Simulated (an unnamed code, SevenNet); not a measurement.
**hcp Os, elastic constant C44**

Reference value: 269 GPa (measured, 0 K, extrapolated to 0 K (read from the set's bulk modulus against, 405 at 300 K); as tabulated in Liu et al. (2023), arXiv:2002.00005).

### Question
What do SevenNet-l3i5, LDA, PBE, PBEsol, r²SCAN give, and how far is each from the reference?

### Answer

```csv
level (code),value (GPa),cell (Å³/atom),difference (%)
SevenNet-l3i5 (SevenNet),105,14.36,-61
LDA (unnamed code),285,13.70,+5.9
PBE (unnamed code),258,14.27,-4.1
PBEsol (unnamed code),278,13.89,+3.3
r²SCAN (unnamed code),276,14.02,+2.6
```

Nearest, and too close to rank with a margin of 5.0 % (twice that across the reference) picked here for doubts on the reference and the settings, and for temperature and zero-point motion: r²SCAN (+2.6 %), PBEsol (+3.3 %), PBE (-4.1 %), LDA (+5.9 %). SevenNet-l3i5 (-61 %) lies farthest from it. Within 20 %: LDA, PBE, PBEsol, r²SCAN.

The measured value isn't corrected to a static lattice, so vibrations enter the comparison.  Density-functional levels without +SOC have no spin–orbit coupling. Each level is taken at its own relaxed cell. Cutoffs differ between the levels. The unnamed code's density-functional and Hartree–Fock values are scalar-relativistic unless marked +SOC, with PAW data made under PBE.

Machine-learned potentials (SevenNet-l3i5) are trained on DFT data, which may include these solids.

Differences are worked out from the printed values.

The unnamed code is a first-principles code.
